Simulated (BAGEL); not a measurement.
**C3H3NO (isoxazole): HF/3-21G (density fitting with cc-pvqz-jkfit)**

Aim: the energy change on altering one bond length of C3H3NO (isoxazole) at HF/3-21G (density fitting with cc-pvqz-jkfit), from 2 runs. 

The results are computed with BAGEL 1.2.2.

**The experiment to reproduce.**

NIST CCCBDB quotes, for the gas: dipole moment 2.9 D.

The runs below are set against these values where they give the same quantity.

## (1) The system as given

The species is C3H3NO (8 atoms), meant as a singlet with charge 0. SMILES: `c1cnoc1`. Geometry: relaxed at PBE0-D4/def2-TZVP.

Bond lengths: C1–C2 1.416 Å, C2–N3 1.302 Å, N3–O4 1.373 Å, C1–C5 1.352 Å, O4–C5 1.333 Å, C1–H6 1.076 Å, C2–H7 1.080 Å, C5–H8 1.079 Å. Some angles: C1–C2–N3 112.0°, C2–C1–C5 102.7°, C2–N3–O4 105.7°, N3–O4–C5 109.2°, C1–C5–O4 110.4°, C1–C2–H7 129.0°, N3–C2–H7 119.0°, C2–C1–H6 128.9°, C5–C1–H6 128.4°, C1–C5–H8 133.5°.

## (2) A single-point energy at HF/3-21G (density fitting with cc-pvqz-jkfit)

calc.json

```json
{ "bagel" : [

{
  "title" : "molecule",
  "basis" : "3-21g",
  "df_basis" : "cc-pvqz-jkfit",
  "angstrom" : true,
  "geometry" : [
    { "atom" : "C", "xyz" : [      -0.448560,       0.323920,       0.550530 ] },
    { "atom" : "C", "xyz" : [       0.930390,       0.004240,       0.565420 ] },
    { "atom" : "N", "xyz" : [       1.319760,      -0.531700,      -0.555820 ] },
    { "atom" : "O", "xyz" : [       0.201800,      -0.582400,      -1.350410 ] },
    { "atom" : "C", "xyz" : [      -0.833500,      -0.073710,      -0.683040 ] },
    { "atom" : "H", "xyz" : [      -1.046700,       0.771910,       1.325180 ] },
    { "atom" : "H", "xyz" : [       1.652480,       0.146850,       1.356160 ] },
    { "atom" : "H", "xyz" : [      -1.775670,      -0.059120,      -1.208020 ] }
  ]
},

{ "title" : "hf" },

{ "title" : "print", "file" : "orbitals.molden", "orbitals" : true }

]}
```

Command:

```
$ BAGEL_NUM_THREADS=1 BAGEL calc.json > calc.out
```

Standard output:

```text
* using 1 threads per process

  ===============================================================
  ===============================================================

  *** Geometry ***

  { "atom" : "C", "xyz" : [     -0.847656,      0.612120,      1.040351 ] },
  { "atom" : "C", "xyz" : [      1.758182,      0.008012,      1.068489 ] },
  { "atom" : "N", "xyz" : [      2.493985,     -1.004767,     -1.050348 ] },
  { "atom" : "O", "xyz" : [      0.381347,     -1.100576,     -2.551905 ] },
  { "atom" : "C", "xyz" : [     -1.575087,     -0.139292,     -1.290759 ] },
  { "atom" : "H", "xyz" : [     -1.977976,      1.458698,      2.504227 ] },
  { "atom" : "H", "xyz" : [      3.122735,      0.277506,      2.562771 ] },
  { "atom" : "H", "xyz" : [     -3.355530,     -0.111721,     -2.282827 ] },

  Number of auxiliary basis functions:      683

  Since a DF basis is specified, we compute 2- and 3-index integrals:
    o Being stored without compression. Storage requirement is 0.014 GB

  Number of basis functions:       51
  Number of electrons      :       36

    * METHOD: MOLECULE                             0.41

  *** RHF ***

  === Nuclear Repulsion ===
   163.2349378865

      * DIIS with orbital gradients will be used.

  === RHF iteration (3-21g) ===
      0       -243.13490699          0.01610097           0.05
      1       -243.19474224          0.00710773           0.05
      2       -243.20423824          0.00261638           0.05
      3       -243.20608023          0.00059027           0.05
      4       -243.20619583          0.00022161           0.05
      5       -243.20623119          0.00010096           0.05
      6       -243.20623860          0.00005541           0.05
      7       -243.20624019          0.00002079           0.05
      8       -243.20624045          0.00000815           0.05
      9       -243.20624047          0.00000439           0.05
     10       -243.20624048          0.00000168           0.05
     11       -243.20624048          0.00000062           0.05
     12       -243.20624048          0.00000033           0.05
     13       -243.20624048          0.00000018           0.05
     14       -243.20624048          0.00000006           0.05
     15       -243.20624048          0.00000004           0.05
     16       -243.20624048          0.00000002           0.05
     17       -243.20624048          0.00000001           0.05
    * SCF iteration converged.

    * Permanent dipole moment:
           (    0.953388,    -0.571033,    -0.873604) a.u.

    * METHOD: HF                                   0.98

    * METHOD: PRINT                                0.01

  ===============================================================
```

It took 1.5 s on 1 thread of Arm Neoverse V1, shared host; peak memory 0.094 GiB.

## (3) The distorted shape at the same level

input.json

```json
{ "bagel" : [

{
  "title" : "molecule",
  "basis" : "3-21g",
  "df_basis" : "cc-pvqz-jkfit",
  "angstrom" : true,
  "geometry" : [
    { "atom" : "C", "xyz" : [   -1.026220,    0.209834,   -0.082049 ] },
    { "atom" : "C", "xyz" : [    0.352730,   -0.109846,   -0.067159 ] },
    { "atom" : "N", "xyz" : [    0.742100,   -0.645786,   -1.188399 ] },
    { "atom" : "O", "xyz" : [   -0.375860,   -0.696486,   -1.982989 ] },
    { "atom" : "C", "xyz" : [   -1.411160,   -0.187796,   -1.315619 ] },
    { "atom" : "H", "xyz" : [   -1.624360,    0.657824,    0.692601 ] },
    { "atom" : "H", "xyz" : [    1.652480,    0.146850,    1.356160 ] },
    { "atom" : "H", "xyz" : [   -2.353330,   -0.173206,   -1.840599 ] }
  ]
},
{
  "title" : "hf"
},
{
  "title" : "print",
  "file" : "orbitals.molden",
  "orbitals" : true
}

]}
```

Command:

```
$ BAGEL_NUM_THREADS=1 BAGEL input.json > input.out
```

Standard output:

```text
* using 1 threads per process

  ===============================================================
  ===============================================================

  *** Geometry ***

  { "atom" : "C", "xyz" : [     -1.939275,      0.396529,     -0.155050 ] },
  { "atom" : "C", "xyz" : [      0.666563,     -0.207579,     -0.126912 ] },
  { "atom" : "N", "xyz" : [      1.402366,     -1.220359,     -2.245749 ] },
  { "atom" : "O", "xyz" : [     -0.710272,     -1.316168,     -3.747306 ] },
  { "atom" : "C", "xyz" : [     -2.666706,     -0.354883,     -2.486160 ] },
  { "atom" : "H", "xyz" : [     -3.069596,      1.243107,      1.308826 ] },
  { "atom" : "H", "xyz" : [      3.122735,      0.277506,      2.562771 ] },
  { "atom" : "H", "xyz" : [     -4.447149,     -0.327312,     -3.478228 ] },

  Number of auxiliary basis functions:      683

  Since a DF basis is specified, we compute 2- and 3-index integrals:
    o Being stored without compression. Storage requirement is 0.014 GB

  Number of basis functions:       51
  Number of electrons      :       36

    * METHOD: MOLECULE                             0.42

  *** RHF ***

  === Nuclear Repulsion ===
   160.5358455622

      * DIIS with orbital gradients will be used.

  === RHF iteration (3-21g) ===
      0       -242.95819881          0.01691994           0.05
      1       -243.02754849          0.00824642           0.05
      2       -243.04102384          0.00278313           0.05
      3       -243.04331399          0.00079142           0.05
      4       -243.04351530          0.00030253           0.05
      5       -243.04356991          0.00014126           0.05
      6       -243.04358270          0.00008110           0.05
      7       -243.04358650          0.00002728           0.05
      8       -243.04358691          0.00001203           0.05
      9       -243.04358695          0.00000588           0.05
     10       -243.04358697          0.00000266           0.05
     11       -243.04358697          0.00000099           0.05
     12       -243.04358697          0.00000056           0.05
     13       -243.04358697          0.00000028           0.05
     14       -243.04358697          0.00000009           0.05
     15       -243.04358697          0.00000005           0.05
     16       -243.04358697          0.00000002           0.05
     17       -243.04358697          0.00000001           0.05
    * SCF iteration converged.

    * Permanent dipole moment:
           (    1.038106,    -0.574252,    -0.831223) a.u.

    * METHOD: HF                                   0.99

    * METHOD: PRINT                                0.01

  ===============================================================
```

It took 1.6 s on 1 thread of Arm Neoverse V1, shared host; peak memory 0.094 GiB.

## (4) Results

Level: HF/3-21G (density fitting with cc-pvqz-jkfit).

```
                                                         quantity          value
                                        first shape: total energy  -243.20624 Eh
                                       first shape: dipole moment         3.59 D
                                         first shape: HOMO energy      -10.31 eV
                                         first shape: LUMO energy        3.76 eV
                                       first shape: HOMO–LUMO gap       14.07 eV
                                    distorted shape: total energy  -243.04359 Eh
                                   distorted shape: dipole moment         3.68 D
                                     distorted shape: HOMO energy      -10.50 eV
                                     distorted shape: LUMO energy        1.35 eV
                                   distorted shape: HOMO–LUMO gap       11.85 eV
energy change with the C2–H7 bond stretched from 1.080 to 1.944 Å       4.426 eV
```

**Reading.** With the C2–H7 bond stretched from 1.080 to 1.944 Å the energy rises by 4.43 eV (102 kcal/mol). The first shape isn't relaxed at this level, so the change isn't measured from a minimum. A restricted reference can't describe the breaking bond well at this length. The measured dipole moment is 2.90 D (NIST CCCBDB); the computed value is 0.69 D (24 %) too high.
